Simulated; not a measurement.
In DFT-PBE with PAW potentials, RuS₂ in the cubic phase (Pa-3; Ru on 4a, S on 8c) relaxes to a = 5.649 Å. Ru has 6 nearest neighbours from 2.36 Å (octahedral); S has 4 nearest neighbours from 2.22 Å (tetrahedral). Its formation energy from the elements is -0.57 eV/atom, with no fitted shifts.

It is gapped at this level: 0.57 eV (indirect). The valence maximum lies on the Γ–X line, 89 % of the way from Γ and the conduction minimum at Γ.

Measured, for comparison: ΔH_f (eV/atom) -0.71 [room temperature; 298 K; as given in Amanda Wang, Ryan Kingsbury, Matthew McDermott et al., Scientific Reports (2021), doi:10.1038/s41598-021-94550-5] against -0.57. The calculation is for a static lattice.

The cell was relaxed with PBE under the symmetry of its start. No spin polarisation was allowed. The references are the lowest solids computed at this level, not always the standard phases. Spin–orbit coupling is left out wherever it is not named.

Potentials: the later of the program's two PAW sets.
